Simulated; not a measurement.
# The hydrogen atom (doublet): density functionals in def2-QZVPP

Aim: run the hydrogen atom (doublet) with a set of functionals in one basis and compare levels, spin and time.

The runs use an electronic-structure code, Gaussian basis; def2-QZVPP, all electrons in the functionals, frozen cores in the correlation of double hybrids and RPA.

The runs, in order: SPW92, PBE, BLYP, revPBE, r2SCAN, B97M-V, PBE0, B3LYP, r2SCANh, r2SCAN0, BHLYP, CAM-B3LYP, wB97X-V, wB97M-V, HSE06, B2PLYP, PBE-QIDH.

2 further runs of the same task are left out: 2 set aside as unsound or not needed.

## 1. The atom

A free atom, in its lowest state of this spin that the program finds.

1 atom, charge 0, spin multiplicity 2.

No dispersion term is added; B97M-V, wB97X-V, wB97M-V hold VV10 nonlocal correlation. B3LYP takes the VWN-RPA correlation. HSE06 is the plane-wave form.

## 2. SPW92 (unrestricted)

in.yaml

```yaml
crystal:
  periodic: [false, false, false]
  atoms:
    - {symbol: H, position_ang: [0.000000, 0.000000, 0.000000]}
basis:
  gaussian: {orbitals: "def2-QZVPP.json"}
magnetization: {spin_polarized: true, initial_magnetization: 1}
hamiltonian: {xc: {name: SPW92}}
```

Run with:

```
$ dft run in.yaml --threads 1 --pin off --events-out ev --progress --plain --max-ram 2611MiB
```

The log of the run:

```text
Functional definition: SPW92
  name "SPW92"
  cite "Dirac, Proc. Camb. Phil. Soc. 26, 376 (1930) doi:10.1017/S0305004100016108"
  cite "Slater, Phys. Rev. 81, 385 (1951) doi:10.1103/PhysRev.81.385"
  cite "Perdew & Wang, Phys. Rev. B 45, 13244 (1992) doi:10.1103/PhysRevB.45.13244"
  exchange = slater_x
  correlation = pw_c
66 factors; their error is unknown
mean field evaluation 1: about -13.0220 eV, gradient 5.3e-1 eV
mean field evaluation 2: about -13.0252 eV, gradient 6.6e-2 eV
mean field evaluation 4: about -13.0250 eV, gradient 2.7e-4 eV
mean field evaluation 8: about -13.0250 eV, gradient 2.9e-6 eV
mean field -13.02502954 eV, -0.4786610070 hartree, gradient 2.9e-6 eV, S^2 0.750000; 0 other end points of the search recorded, 0 dependent functions left out
reference -13.02505840 eV, -0.4786620675 hartree; 1, 0 occupied and 29, 30 virtual orbitals, 66 factors
Total energy: -13.02505840 eV, -0.4786620675 hartree
```

It took 0.16 s on 1 thread of Intel Xeon, shared host.

From the report: ⟨S²⟩ of the determinant 0.750 (pure doublet: 0.75).

## 3. PBE (unrestricted)

in.yaml, as its differences from that of step 2:

```diff
@@ -7,2 +7,3 @@
 magnetization: {spin_polarized: true, initial_magnetization: 1}
-hamiltonian: {xc: {name: SPW92}}
+hamiltonian: {xc: {name: PBE}}
+output: {orbitals: {seedname: orbitals}}
```

Same command.

The log of the run:

```text
Functional definition: PBE
  name "PBE"
  cite "Perdew, Burke & Ernzerhof, Phys. Rev. Lett. 77, 3865 (1996) doi:10.1103/PhysRevLett.77.3865"
  parent pbe
  parameter kappa = 0.804
  parameter beta = 0.06672455060314922
  exchange = pbe_x(kappa = kappa, mu = beta*pi^2/3)
  correlation = pbe_c(beta = beta)
66 factors; their error is unknown
mean field evaluation 1: about -13.5976 eV, gradient 6.6e-1 eV
mean field evaluation 2: about -13.6040 eV, gradient 1.2e-1 eV
mean field evaluation 4: about -13.6040 eV, gradient 6.8e-3 eV
mean field evaluation 8: about -13.6040 eV, gradient 1.1e-6 eV
mean field -13.60401324 eV, -0.4999382653 hartree, gradient 1.1e-6 eV, S^2 0.750000; 0 other end points of the search recorded, 0 dependent functions left out
reference -13.60405099 eV, -0.4999396529 hartree; 1, 0 occupied and 29, 30 virtual orbitals, 66 factors
Total energy: -13.60405099 eV, -0.4999396529 hartree
```

It took 0.22 s on 1 thread of Intel Xeon, shared host.

From the report: ⟨S²⟩ of the determinant 0.750 (pure doublet: 0.75).

## 4. BLYP (unrestricted)

in.yaml, as its differences from that of step 3:

```diff
@@ -7,3 +7,2 @@
 magnetization: {spin_polarized: true, initial_magnetization: 1}
-hamiltonian: {xc: {name: PBE}}
-output: {orbitals: {seedname: orbitals}}
+hamiltonian: {xc: {name: BLYP}}
```

Launched as before.

The log of the run:

```text
Functional definition: BLYP
  name "BLYP"
  cite "Becke, Phys. Rev. A 38, 3098 (1988) doi:10.1103/PhysRevA.38.3098"
  cite "Lee, Yang & Parr, Phys. Rev. B 37, 785 (1988) doi:10.1103/PhysRevB.37.785"
  parameter beta = 0.0042
  parameter a = 0.04918
  parameter b = 0.132
  parameter c = 0.2533
  parameter d = 0.349
  exchange = b88_x(beta = beta)
  correlation = lyp_c(a = a, b = b, c = c, d = d)
66 factors; their error is unknown
mean field evaluation 1: about -13.5402 eV, gradient 7.5e-1 eV
mean field evaluation 2: about -13.5471 eV, gradient 1.2e-1 eV
mean field evaluation 4: about -13.5472 eV, gradient 6.5e-3 eV
mean field evaluation 8: about -13.5472 eV, gradient 5.8e-6 eV
mean field -13.54715577 eV, -0.4978487920 hartree, gradient 5.8e-6 eV, S^2 0.750000; 0 other end points of the search recorded, 0 dependent functions left out
reference -13.54739219 eV, -0.4978574802 hartree; 1, 0 occupied and 29, 30 virtual orbitals, 66 factors
Total energy: -13.54739219 eV, -0.4978574802 hartree
```

Run time: 0.16 s. Hardware: 1 thread of Intel Xeon, shared host.

From the report: ⟨S²⟩ of the determinant 0.750 (pure doublet: 0.75).

## 5. revPBE (unrestricted)

in.yaml, as its differences from that of step 4:

```diff
@@ -7,2 +7,2 @@
 magnetization: {spin_polarized: true, initial_magnetization: 1}
-hamiltonian: {xc: {name: BLYP}}
+hamiltonian: {xc: {name: revPBE}}
```

Launched as before.

The log of the run:

```text
Functional definition: revPBE
  name "revPBE"
  cite "Zhang & Yang, Phys. Rev. Lett. 80, 890 (1998) doi:10.1103/PhysRevLett.80.890"
  cite "Perdew, Burke & Ernzerhof, Phys. Rev. Lett. 77, 3865 (1996) doi:10.1103/PhysRevLett.77.3865"
  parameter kappa = 1.245
  parameter beta = 0.06672455060314922
  exchange = pbe_x(kappa = kappa, mu = beta*pi^2/3)
  correlation = pbe_c(beta = beta)
66 factors; their error is unknown
mean field evaluation 1: about -13.7205 eV, gradient 6.7e-1 eV
mean field evaluation 2: about -13.7270 eV, gradient 1.2e-1 eV
mean field evaluation 4: about -13.7270 eV, gradient 7.4e-3 eV
mean field evaluation 8: about -13.7270 eV, gradient 4.8e-6 eV
mean field -13.72702524 eV, -0.5044588730 hartree, gradient 4.8e-6 eV, S^2 0.750000; 0 other end points of the search recorded, 0 dependent functions left out
reference -13.72707172 eV, -0.5044605813 hartree; 1, 0 occupied and 29, 30 virtual orbitals, 66 factors
Total energy: -13.72707172 eV, -0.5044605813 hartree
```

Wall time 0.28 s (1 thread of Intel Xeon, shared host).

From the report: ⟨S²⟩ of the determinant 0.750 (pure doublet: 0.75).

## 6. r2SCAN (unrestricted)

in.yaml, as its differences from that of step 5:

```diff
@@ -7,2 +7,2 @@
 magnetization: {spin_polarized: true, initial_magnetization: 1}
-hamiltonian: {xc: {name: revPBE}}
+hamiltonian: {xc: {name: r2SCAN}}
```

The command is unchanged.

The log of the run:

```text
Functional definition: r2SCAN
  name "r2SCAN"
  cite "Furness, Kaplan, Ning, Perdew & Sun, J. Phys. Chem. Lett. 11, 8208 (2020) doi:10.1021/acs.jpclett.0c02405"
  cite "Furness, Kaplan, Ning, Perdew & Sun, J. Phys. Chem. Lett. 11, 9248 (2020) doi:10.1021/acs.jpclett.0c03077"
  parent r2scan
  parameter k0 = 0.174
  parameter k1 = 0.065
  parameter a1 = 4.9479
  exchange = r2scan_x(k0 = k0, k1 = k1, a1 = a1)
  correlation = r2scan_c
66 factors; their error is unknown
mean field evaluation 1: about -13.6094 eV, gradient 2.2e-1 eV
mean field evaluation 2: about -13.6098 eV, gradient 5.9e-3 eV
mean field evaluation 4: about -13.6096 eV, gradient 9.6e-4 eV
mean field evaluation 8: about -13.6096 eV, gradient 1.1e-5 eV
mean field -13.60958411 eV, -0.5001429912 hartree, gradient 1.1e-5 eV, S^2 0.750000; 0 other end points of the search recorded, 0 dependent functions left out
reference -13.60959553 eV, -0.5001434108 hartree; 1, 0 occupied and 29, 30 virtual orbitals, 66 factors
Total energy: -13.60959553 eV, -0.5001434108 hartree
```

Wall time 0.4 s (1 thread of Intel Xeon, shared host).

From the report: ⟨S²⟩ of the determinant 0.750 (pure doublet: 0.75).

## 7. B97M-V (unrestricted)

in.yaml, as its differences from that of step 6:

```diff
@@ -7,2 +7,2 @@
 magnetization: {spin_polarized: true, initial_magnetization: 1}
-hamiltonian: {xc: {name: r2SCAN}}
+hamiltonian: {xc: {name: B97M-V}}
```

Launched as before.

The log of the run, cut to the lines that bear on the results:

```text
Functional definition: B97M-V
  name "B97M-V"
  cite "Mardirossian & Head-Gordon, J. Chem. Phys. 142, 074111 (2015) doi:10.1063/1.4907719"
  cite "Becke, J. Chem. Phys. 107, 8554 (1997) doi:10.1063/1.475007"
  cite "Vydrov & Van Voorhis, J. Chem. Phys. 133, 244103 (2010) doi:10.1063/1.3521275"
  # Of w^i u^j: cxij and so on, Table III.
[...]
  gx(w, u) = cx00 + cx01*u + cx02*u^2 + (cx10 + cx11*u)*w
  gss(w, u) = css00 + css02*u^2 + css10*w + (css32*w^3 + css42*w^4)*u^2
  gos(w, u) = cos00 + cos01*u + cos03*u^3 + cos10*w + cos32*w^3*u^2
[...]
      + integral(e_c_pw_mod_opposite_spin*gos(b97_w_opposite, b97_u_opposite)) + vv10(b, c)
66 factors; their error is unknown
[...]
mean field -13.63191633 eV, -0.5009636853 hartree, gradient 1.5e-5 eV, S^2 0.750000; 0 other end points of the search recorded, 0 dependent functions left out
reference -13.63196255 eV, -0.5009653838 hartree; 1, 0 occupied and 29, 30 virtual orbitals, 66 factors
Total energy: -13.63196255 eV, -0.5009653838 hartree
```

Wall time 0.31 s (1 thread of Intel Xeon, shared host).

From the report: ⟨S²⟩ of the determinant 0.750 (pure doublet: 0.75).

## 8. PBE0 (unrestricted)

in.yaml, as its differences from that of step 7:

```diff
@@ -7,2 +7,3 @@
 magnetization: {spin_polarized: true, initial_magnetization: 1}
-hamiltonian: {xc: {name: B97M-V}}
+hamiltonian: {xc: {name: PBE0}}
+output: {orbitals: {seedname: orbitals}}
```

Same command.

The log of the run:

```text
Functional definition: PBE0
  name "PBE0"
  cite "Adamo & Barone, J. Chem. Phys. 110, 6158 (1999) doi:10.1063/1.478522"
  cite "Perdew, Burke & Ernzerhof, Phys. Rev. Lett. 77, 3865 (1996) doi:10.1103/PhysRevLett.77.3865"
  parent pbe
  parameter a = 0.25
  parameter kappa = 0.804
  parameter beta = 0.06672455060314922
  exchange = (1 - a)*pbe_x(kappa = kappa, mu = beta*pi^2/3) + a*exact_x
  correlation = pbe_c(beta = beta)
66 factors; their error is unknown
mean field evaluation 1: about -13.6399 eV, gradient 2.8e-1 eV
mean field evaluation 2: about -13.6409 eV, gradient 2.1e-2 eV
mean field evaluation 4: about -13.6408 eV, gradient 1.3e-3 eV
mean field evaluation 8: about -13.6408 eV, gradient 8.4e-6 eV
mean field -13.64077241 eV, -0.5012891401 hartree, gradient 8.4e-6 eV, S^2 0.750000; 0 other end points of the search recorded, 0 dependent functions left out
reference -13.64079929 eV, -0.5012901278 hartree; 1, 0 occupied and 29, 30 virtual orbitals, 66 factors
Total energy: -13.64079929 eV, -0.5012901278 hartree
```

Run time: 0.22 s. Hardware: 1 thread of Intel Xeon, shared host.

From the report: ⟨S²⟩ of the determinant 0.750 (pure doublet: 0.75).

## 9. B3LYP (unrestricted)

in.yaml, as its differences from that of step 8:

```diff
@@ -7,3 +7,2 @@
 magnetization: {spin_polarized: true, initial_magnetization: 1}
-hamiltonian: {xc: {name: PBE0}}
-output: {orbitals: {seedname: orbitals}}
+hamiltonian: {xc: {name: B3LYP}}
```

The command is unchanged.

The log of the run:

```text
Functional definition: B3LYP
  name "B3LYP"
  cite "Stephens, Devlin, Chabalowski & Frisch, J. Phys. Chem. 98, 11623 (1994) doi:10.1021/j100096a001"
  cite "Becke, Phys. Rev. A 38, 3098 (1988) doi:10.1103/PhysRevA.38.3098"
  cite "Lee, Yang & Parr, Phys. Rev. B 37, 785 (1988) doi:10.1103/PhysRevB.37.785"
  cite "Vosko, Wilk & Nusair, Can. J. Phys. 58, 1200 (1980) doi:10.1139/p80-159"
  parameter a0 = 0.2
  parameter ax = 0.72
  parameter ac = 0.81
  exchange = (1 - a0 - ax)*slater_x + ax*b88_x + a0*exact_x
  correlation = (1 - ac)*vwn_rpa_c + ac*lyp_c
66 factors; their error is unknown
mean field evaluation 1: about -13.6709 eV, gradient 1.2e-1 eV
mean field evaluation 2: about -13.6711 eV, gradient 1.4e-2 eV
mean field evaluation 4: about -13.6710 eV, gradient 3.3e-4 eV
mean field evaluation 8: about -13.6710 eV, gradient 1.8e-5 eV
mean field -13.67099718 eV, -0.5023998798 hartree, gradient 1.8e-5 eV, S^2 0.750000; 0 other end points of the search recorded, 0 dependent functions left out
reference -13.67116854 eV, -0.5024061773 hartree; 1, 0 occupied and 29, 30 virtual orbitals, 66 factors
Total energy: -13.67116854 eV, -0.5024061773 hartree
```

It took 0.31 s on 1 thread of Intel Xeon, shared host.

From the report: ⟨S²⟩ of the determinant 0.750 (pure doublet: 0.75).

## 10. r2SCANh (unrestricted)

in.yaml, as its differences from that of step 9:

```diff
@@ -7,2 +7,2 @@
 magnetization: {spin_polarized: true, initial_magnetization: 1}
-hamiltonian: {xc: {name: B3LYP}}
+hamiltonian: {xc: {name: r2SCANh}}
```

Same command.

The log of the run:

```text
Functional definition: r2SCANh
  name "r2SCANh"
  cite "Bursch, Neugebauer, Ehlert & Grimme, J. Chem. Phys. 156, 134105 (2022) doi:10.1063/5.0086040"
  cite "Furness, Kaplan, Ning, Perdew & Sun, J. Phys. Chem. Lett. 11, 8208 (2020) doi:10.1021/acs.jpclett.0c02405"
  cite "Furness, Kaplan, Ning, Perdew & Sun, J. Phys. Chem. Lett. 11, 9248 (2020) doi:10.1021/acs.jpclett.0c03077"
  parent r2scan
  parameter a = 0.1
  parameter k0 = 0.174
  parameter k1 = 0.065
  parameter a1 = 4.9479
  exchange = (1 - a)*r2scan_x(k0 = k0, k1 = k1, a1 = a1) + a*exact_x
  correlation = r2scan_c
66 factors; their error is unknown
mean field evaluation 1: about -13.6085 eV, gradient 1.4e-1 eV
mean field evaluation 2: about -13.6089 eV, gradient 1.9e-2 eV
mean field evaluation 4: about -13.6087 eV, gradient 1.2e-3 eV
mean field evaluation 8: about -13.6087 eV, gradient 2.1e-5 eV
mean field -13.60871538 eV, -0.5001110658 hartree, gradient 2.1e-5 eV, S^2 0.750000; 0 other end points of the search recorded, 0 dependent functions left out
reference -13.60872565 eV, -0.5001114434 hartree; 1, 0 occupied and 29, 30 virtual orbitals, 66 factors
Total energy: -13.60872565 eV, -0.5001114434 hartree
```

Wall time 0.4 s (1 thread of Intel Xeon, shared host).

From the report: ⟨S²⟩ of the determinant 0.750 (pure doublet: 0.75).

[end of part 1 of 2]
